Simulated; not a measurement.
Here is the system:

CdO:
```cif
data_CdO
_chemical_formula_sum 'O1 Cd1'
_space_group_name_H-M_alt 'P 1'
_space_group_IT_number 1
_cell_length_a 3.37119
_cell_length_b 3.37119
_cell_length_c 3.37119
_cell_angle_alpha 60.000
_cell_angle_beta 60.000
_cell_angle_gamma 60.000
loop_
_space_group_symop_operation_xyz
  'x, y, z'
loop_
_atom_site_label
_atom_site_type_symbol
_atom_site_fract_x
_atom_site_fract_y
_atom_site_fract_z
_atom_site_occupancy
O1 O 0.00000 0.00000 0.00000 1
Cd1 Cd 0.50000 0.50000 0.50000 1
```

This is the PBE-relaxed structure.

All from the unnamed program at the PBE level (PAW), unless another level is named. Give the electronic character.

metallic (no gap).

Predict the formation energy from the elements (no fitted shifts).

-1.00 eV/atom.

Predict the density of states at the Fermi level.

0.06 states/eV per atom (mean over ±0.08 eV).

And the Z2 indices of the occupied bands with spin–orbit coupling?

0;(000).

Give the gap with spin–orbit coupling.

none (metallic).

Space group Fm-3m (rock salt). The cell was relaxed with PBE under the symmetry of its start; of distortions, only those at the zone centre were tested. The volume moved by 25 % from the start of the relaxation. The measured gap is 0.84 eV (lower of two indirect gaps; 0 K or low temperature; 100 K; as given in E. Menéndez-Proupin, G. Gutiérrez, E. Palmero et al., Physical Review B (2004), arXiv:cond-mat/0405700), which this level misses. The references are the lowest solids computed at this level, not always the standard phases (solids in place of the gases). Scalar-relativistic: spin–orbit coupling is off unless named, which matters more the heavier the elements.

Potentials: the later of the program's two PAW sets.
